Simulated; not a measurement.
AlCo (CsCl type, Pm-3m), the unnamed program at the PBEsol level (PAW), all energies at zero smearing, with the estimated change up to a 700 eV cutoff added, with one set of potentials and settings (totals compare only within such a set). Cell of 2 atoms (1 Al, 1 Co): -5618.778 eV.

| element | reference phase | E (eV/atom) |
|---|---|---|
| Al | Fm-3m, 1 atoms in the cell | -524.5507 |
| Co | P6_3/mmc, 2 atoms in the cell, spin-polarised | -5092.9959 |

Formation energy per atom, worked out: (-5618.778 − 1×(-524.5507) − 1×(-5092.9959))/2 = -0.616 eV/atom (-59 kJ per mol of atoms), at 0 K, without zero-point energy or fitted corrections.

Measured, for comparison: ΔH_f (eV/atom) -0.54 [room temperature; 298 K; as given in Amanda Wang, Ryan Kingsbury, Matthew McDermott et al., Scientific Reports (2021), doi:10.1038/s41598-021-94550-5] against -0.62. The calculation is for a static lattice.

The cell was relaxed with PBEsol under the symmetry of its start. The workflow began spin-polarised and lost its moments. The references are the lowest solids computed at this level, not always the standard phases.

Potentials: the later of the program's two PAW sets.
